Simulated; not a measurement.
According to PBEsol in a plane-wave PAW code, InAs in the zinc blende structure (F-43m) relaxes to a = 6.087 Å. In has 4 nearest neighbours from 2.64 Å (tetrahedral); As has 4 nearest neighbours from 2.64 Å (tetrahedral). Against the elements it lies at -19 kJ/mol of atoms, with no fitted shifts.

Electronic character: no gap, with almost no states at the Fermi level (zero-gap or semimetallic). HSE06 on the same cell gives 0.42 eV (a hybrid on a coarse mesh can open a false gap in a semimetal). Gap from PBEsol with spin–orbit coupling: none (metallic).

An equation-of-state fit gives a bulk modulus of 55.6 GPa. The relaxed-ion elastic constants in GPa are C11 = 78.6, C12 = 44.1, C44 = 35.6. The elastic constants imply a Debye temperature near 238 K. The highest mode at Γ lies at 209 cm⁻¹.

Measured, for comparison: gap (eV) 0.44 [E0, Γ; static lattice; as given in arXiv:2302.06325] against 0.00 (0.00 with spin–orbit coupling); a (Å) 6.047 [static lattice; 0 K; as given in Daniel Mejia-Rodriguez, S. B. Trickey, Physical review. B. (2018), arXiv:1807.09216] against 6.087; B₀ (GPa) 58.6 [static lattice; 0 K; as given in Daniel Mejia-Rodriguez, S. B. Trickey, Physical review. B. (2018), arXiv:1807.09216] against 55.6. The calculation is for a static lattice.

The PBEsol relaxation kept the symmetry of its start. As this level gives no gap, shear constants depend on the k-mesh and smearing (Fermi–Dirac, 0.1 eV here). As this level gives no gap, phonon frequencies hold no LO–TO term and depend on the k-mesh and smearing (Fermi–Dirac, 0.1 eV here). The references are the lowest solids computed at this level, not always the standard phases. Scalar-relativistic: spin–orbit coupling is off unless named, which matters more the heavier the elements.

Potentials: the earlier of the program's two PAW sets. The files were generated under PBE; for other functionals the program regenerates the frozen cores, and for LDA and PBEsol the local potential too.
